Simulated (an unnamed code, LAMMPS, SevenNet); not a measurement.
# Ladder of methods for the c axis length of rhombohedral A7 Bi

Reference value: 11.796 Å (measured, low temperature, no zero-point or thermal correction, hexagonal setting; as tabulated in Arnaud et al. (2016), arXiv:1602.08959).

Question: What do MEAM Bi.meam, SevenNet-0, LDA, PBE, PBE+SOC, PBE-D3(BJ), PBE-D4, rVV10, r²SCAN, r²SCAN-D4, r²SCAN+rVV10, HSE06 give, and how far is each from the reference?

Answer: 
```json
[
 {"level (code)": "MEAM Bi.meam (LAMMPS)", "value (Å)": "11.598", "difference (%)": "-1.68"},
 {"level (code)": "SevenNet-0 (SevenNet)", "value (Å)": "11.716", "difference (%)": "-0.68"},
 {"level (code)": "LDA (unnamed code)", "value (Å)": "11.501", "difference (%)": "-2.50"},
 {"level (code)": "PBE (unnamed code)", "value (Å)": "12.195", "difference (%)": "+3.38"},
 {"level (code)": "PBE+SOC (unnamed code)", "value (Å)": "12.349", "difference (%)": "+4.69"},
 {"level (code)": "PBE-D3(BJ) (unnamed code)", "value (Å)": "11.654", "difference (%)": "-1.20"},
 {"level (code)": "PBE-D4 (unnamed code)", "value (Å)": "11.646", "difference (%)": "-1.27"},
 {"level (code)": "rVV10 (unnamed code)", "value (Å)": "12.120", "difference (%)": "+2.75"},
 {"level (code)": "r²SCAN (unnamed code)", "value (Å)": "12.421", "difference (%)": "+5.30"},
 {"level (code)": "r²SCAN-D4 (unnamed code)", "value (Å)": "12.187", "difference (%)": "+3.31"},
 {"level (code)": "r²SCAN+rVV10 (unnamed code)", "value (Å)": "12.059", "difference (%)": "+2.23"},
 {"level (code)": "HSE06 (unnamed code)", "value (Å)": "12.236", "difference (%)": "+3.73"}
]
```

Leaving aside MEAM Bi.meam, which can be fitted to such values or carry a doubt: Of these levels SevenNet-0 (-0.68 %) comes nearest. r²SCAN (+5.30 %) lies farthest from it. Within 2 %: SevenNet-0, PBE-D3(BJ), PBE-D4. PBE+SOC and r²SCAN keep the A7 structure, with too long a c axis.

The reference has no zero-point or thermal correction, while the calculations are for a static lattice, so the differences are not the levels' errors alone. A static lattice is as a rule a little smaller than the measured one.  Density-functional levels without +SOC have no spin–orbit coupling. LDA, PBE, PBE+SOC, r²SCAN, HSE06: the cell comes from a level without a dispersion term, which matters for the spacing of layers, chains or molecules. Cutoffs and k meshes differ between the levels. The unnamed code's density-functional and Hartree–Fock values are scalar-relativistic unless marked +SOC, with PAW data made under PBE.

Empirical potentials (MEAM Bi.meam) are fitted to chosen data, which need not cover the solid at hand: agreement can be built in, and what lay outside the fit can be far off. SevenNet-0 is trained on PBE and PBE+U data. PBE itself gives 12.195 Å here, so SevenNet-0's closeness to the measured value does not come from reproducing its training level.

Differences are worked out from the printed values.

The unnamed code is a quantum-chemistry and plane-wave program.
